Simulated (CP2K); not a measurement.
**PBE/TZV2P-MOLOPT-PBE-GTH (core potential) run of C2H3N (isocyanomethane)**

Aim: the vertical ionisation energy of C2H3N (isocyanomethane) at PBE/TZV2P-MOLOPT-PBE-GTH (core potential), from 2 runs. 

Program for the calculation: CP2K 2026.2.

**Experimental background.**

From NIST CCCBDB, for the gas: dipole moment 3.85 D.

The runs below are set against these values where they give the same quantity.

### Step 1. Starting point

The species is C2H3N (6 atoms), meant as a singlet with charge 0. As SMILES, `[C-]#[N+]C`. Geometry: relaxed at PBE0-D4/def2-TZVP.

Bond lengths: C1–N2 1.164 Å, N2–C3 1.409 Å, C3–H4 1.091 Å, C3–H5 1.091 Å, C3–H6 1.091 Å. Angles: C1–N2–C3 180.0°, N2–C3–H4 109.9°, N2–C3–H5 109.9°, N2–C3–H6 109.9°, H4–C3–H5 109.1°, H4–C3–H6 109.1°, H5–C3–H6 109.1°.

### Step 2. A single-point energy at PBE/TZV2P-MOLOPT-PBE-GTH (core potential)

The input, molecule.xyz:

```xyz
6

C      0.799440    -1.723200     0.884040
N      0.355210    -0.765800     0.392860
C     -0.182520     0.393390    -0.201820
H     -1.130780     0.156250    -0.686030
H      0.510850     0.783150    -0.948300
H     -0.352210     1.156210     0.559240
```

The input, mol.inp:

```
&GLOBAL
   PROJECT_NAME mol
   RUN_TYPE ENERGY
   PRINT_LEVEL MEDIUM
&END GLOBAL

&FORCE_EVAL
   METHOD QS
   &DFT
      BASIS_SET_FILE_NAME BASIS_MOLOPT_UZH
      POTENTIAL_FILE_NAME POTENTIAL_UZH
      &QS
         METHOD GPW
         EPS_DEFAULT 1.0E-10
      &END QS
      &MGRID
         CUTOFF 400
         REL_CUTOFF 50
         NGRIDS 4
      &END MGRID
      &POISSON
         PERIODIC NONE
         POISSON_SOLVER MULTIPOLE
      &END POISSON
      &SCF
         SCF_GUESS ATOMIC
         EPS_SCF 1.0E-06
         MAX_SCF 150
         ADDED_MOS 3
         &DIAGONALIZATION
            ALGORITHM STANDARD
         &END DIAGONALIZATION
         &MIXING
            METHOD DIRECT_P_MIXING
            ALPHA 0.4
         &END MIXING
      &END SCF
      &XC
         &XC_FUNCTIONAL PBE
         &END XC_FUNCTIONAL
      &END XC
      &PRINT
         &MOMENTS
            PERIODIC F
            REFERENCE COM
            MAX_MOMENT 1
         &END MOMENTS
         &MO ON
            ENERGIES T
            OCCUPATION_NUMBERS T
            NDIGITS 6
            &EACH
               QS_SCF 0
            &END EACH
            ADD_LAST NUMERIC
         &END MO
         &HIRSHFELD OFF
         &END HIRSHFELD
      &END PRINT
   &END DFT
   &SUBSYS
      &CELL
         ABC 8.9 9.9 8.8
         PERIODIC NONE
      &END CELL
      &TOPOLOGY
         COORD_FILE_NAME molecule.xyz
         COORD_FILE_FORMAT XYZ
         &CENTER_COORDINATES
         &END CENTER_COORDINATES
      &END TOPOLOGY
      &KIND C
         BASIS_SET TZV2P-MOLOPT-PBE-GTH-q4
         POTENTIAL GTH-PBE-q4
      &END KIND
      &KIND N
         BASIS_SET TZV2P-MOLOPT-PBE-GTH-q5
         POTENTIAL GTH-PBE-q5
      &END KIND
      &KIND H
         BASIS_SET TZV2P-MOLOPT-PBE-GTH-q1
         POTENTIAL GTH-PBE-q1
      &END KIND
   &END SUBSYS
&END FORCE_EVAL
```

Launch:

```
OMP_NUM_THREADS=1 cp2k.psmp -i mol.inp -o mol.out
```

The log of the run:

```text
CP2K| version string:                                       CP2K version 2026.2
[...]
 GLOBAL| Method name                                                        CP2K
[...]
 GLOBAL| Run type                                                         ENERGY
[...]
 DFT| Spin restricted Kohn-Sham (RKS) calculation                            RKS
 DFT| Multiplicity                                                             1
[...]
 DFT| Charge                                                                   0
[...]
 FUNCTIONAL| PBE:
 QS| Method:                                                                 GPW
[...]
 QS| Density cutoff [a.u.]:                                                200.0
[...]
 QS| Relative density cutoff [a.u.]:                                        25.0
[...]
                             - Atoms:                                          6
[...]
                             - Spherical basis functions:                    129
[...]
 Number of electrons:                                                         16
[...]
     1 P_Mix/Diag. 0.40E+00    0.9     0.73627658       -22.6374275953 -2.26E+01
[...]
    15 DIIS/Diag.  0.24E-06    0.9     0.00000016       -23.0429159115 -1.82E-12
  *** SCF run converged in    15 steps ***
[...]
  Overlap energy of the core charge distribution:               0.00000675048801
  Self energy of the core charge distribution:                -55.72985421438638
  Core Hamiltonian energy:                                     17.00236810766499
  Hartree energy:                                              22.67263500869630
  Exchange-correlation energy:                                 -6.98807156398223
  Total energy:                                               -23.04291591151932
[...]
                     Mulliken Population Analysis
 #  Atom  Element  Kind  Atomic population                           Net charge
       1     C        1          3.685956                              0.314044
       2     N        2          5.694229                             -0.694229
       3     C        1          3.657476                              0.342524
       4     H        3          0.987526                              0.012474
       5     H        3          0.987441                              0.012559
       6     H        3          0.987372                              0.012628
 # Total charge                             16.000000                  0.000000
[...]
  Dipole moment [Debye]
    X= -0.1537604E+01 Y=  0.3306994E+01 Z= -0.1702365E+01  Total=      4.0247333
 ENERGY| Total FORCE_EVAL ( QS ) energy [hartree]            -23.042915911519319
[...]
```

Wall time 14 s (1 thread of Arm Neoverse V1, shared host); peak memory 0.62 GiB.

### Step 3. The doublet cation, same level

molecule.xyz is that of step 2.

The input, molecule.inp:

```
&GLOBAL
  PROJECT_NAME molecule
  RUN_TYPE ENERGY
  PRINT_LEVEL MEDIUM
&END

&FORCE_EVAL
  METHOD QS
  &DFT
    BASIS_SET_FILE_NAME BASIS_MOLOPT_UZH
    POTENTIAL_FILE_NAME POTENTIAL_UZH
    CHARGE 1
    MULTIPLICITY 2
    UNRESTRICTED_KOHN_SHAM T
    &QS
      METHOD GPW
      EPS_DEFAULT 1.0E-10
    &END
    &MGRID
      CUTOFF 400
      REL_CUTOFF 50
      NGRIDS 4
    &END
    # isolated system
    &POISSON
      PERIODIC NONE
      POISSON_SOLVER MULTIPOLE
    &END
    # SCF settings
    &SCF
      SCF_GUESS ATOMIC
      EPS_SCF 1.0E-06
      MAX_SCF 30
      &OT ON
        MINIMIZER DIIS
        PRECONDITIONER FULL_ALL
      &END
      &OUTER_SCF
        EPS_SCF 1.0E-06
        MAX_SCF 8
      &END
    &END
    &XC
      &XC_FUNCTIONAL PBE
      &END
    &END
    # extra output
    &PRINT
      &MOMENTS
        PERIODIC F
        REFERENCE COM
        MAX_MOMENT 1
      &END
      &MO_CUBES
        NLUMO 5
        NHOMO -1
        WRITE_CUBE F
      &END
      &HIRSHFELD OFF
      &END
    &END
  &END
  &SUBSYS
    &CELL
      ABC [angstrom] 8.9 9.9 8.8
      PERIODIC NONE
    &END
    &TOPOLOGY
      COORD_FILE_NAME molecule.xyz
      COORD_FILE_FORMAT XYZ
      &CENTER_COORDINATES
      &END
    &END
    &KIND C
      BASIS_SET TZV2P-MOLOPT-PBE-GTH-q4
      POTENTIAL GTH-PBE-q4
    &END
    &KIND N
      BASIS_SET TZV2P-MOLOPT-PBE-GTH-q5
      POTENTIAL GTH-PBE-q5
    &END
    &KIND H
      BASIS_SET TZV2P-MOLOPT-PBE-GTH-q1
      POTENTIAL GTH-PBE-q1
    &END
  &END
&END
```

Launch:

```
OMP_NUM_THREADS=1 cp2k.psmp -i molecule.inp -o molecule.out
```

The log of the run (excerpt; [...] marks lines left out):

```text
CP2K| version string:                                       CP2K version 2026.2
[...]
 GLOBAL| Method name                                                        CP2K
[...]
 GLOBAL| Run type                                                         ENERGY
[...]
 DFT| Spin unrestricted (spin-polarized) Kohn-Sham calculation               UKS
 DFT| Multiplicity                                                             2
[...]
 DFT| Charge                                                                   1
[...]
 FUNCTIONAL| PBE:
 QS| Method:                                                                 GPW
[...]
 QS| Density cutoff [a.u.]:                                                200.0
[...]
 QS| Relative density cutoff [a.u.]:                                        25.0
[...]
                             - Atoms:                                          6
[...]
                             - Spherical basis functions:                    129
[...]
 Number of electrons:                                                          8
[...]
     1 OT DIIS     0.15E+00    1.4     0.09456869       -20.3222262605 -2.03E+01
[...]
     7 OT DIIS     0.15E+00    1.5     0.00000079       -22.6396602308 -2.33E-09
  *** SCF run converged in     7 steps ***
[...]
  Overlap energy of the core charge distribution:               0.00000675048801
  Self energy of the core charge distribution:                -55.72985421438638
  Core Hamiltonian energy:                                     16.68220263492960
  Hartree energy:                                              23.09417768029978
  Exchange-correlation energy:                                 -6.68619308214873
  Total energy:                                               -22.63966023081772
[...]
                     Mulliken Population Analysis
 #  Atom  Element  Kind  Atomic population (alpha,beta) Net charge  Spin moment
       1     C        1         2.259280     1.059330     0.681390     1.199950
       2     N        2         2.575269     2.745255    -0.320524    -0.169986
       3     C        1         1.810466     1.796485     0.393049     0.013980
       4     H        3         0.451603     0.466218     0.082179    -0.014616
[...]
  Dipole moment [Debye]
    X=  0.6484963E-01 Y= -0.1492595E+00 Z=  0.7148362E-01  Total=      0.1777464
[...]
 HOMO - LUMO gap [eV] :    1.402531
 ENERGY| Total FORCE_EVAL ( QS ) energy [hartree]            -22.639660230817721
[...]
```

Run time: 59 s. Hardware: 1 thread of Arm Neoverse V1, shared host; peak memory 0.78 GiB.

### Step 4. Outcome

At PBE/TZV2P-MOLOPT-PBE-GTH (core potential):

| quantity | value |
| --- | --- |
| singlet C2H3N: total energy | -23.04292 Eh |
| singlet C2H3N: dipole moment | 4.02 D |
| singlet C2H3N: HOMO energy | -6.97 eV |
| singlet C2H3N: LUMO energy | -0.32 eV |
| singlet C2H3N: HOMO–LUMO gap | 6.66 eV |
| doublet cation: total energy | -22.63966 Eh |
| doublet cation: HOMO energy (highest over α and β) | -15.69 eV |
| doublet cation: LUMO energy (lowest over α and β) | -14.29 eV |
| doublet cation: ⟨S²⟩ | 0.789 |
| vertical ionisation energy (to the doublet cation) | 10.973 eV |

What this shows: The vertical ionisation energy comes to 10.97 eV (1059 kJ/mol). −ε(HOMO) before ionisation, 6.97 eV, is 4.00 eV below this ionisation energy. At PBE/TZV2P-MOLOPT-PBE-GTH: Experiment gives 3.85 D for the dipole moment (NIST CCCBDB), so the computed value is 0.17 D (5 %) too high.
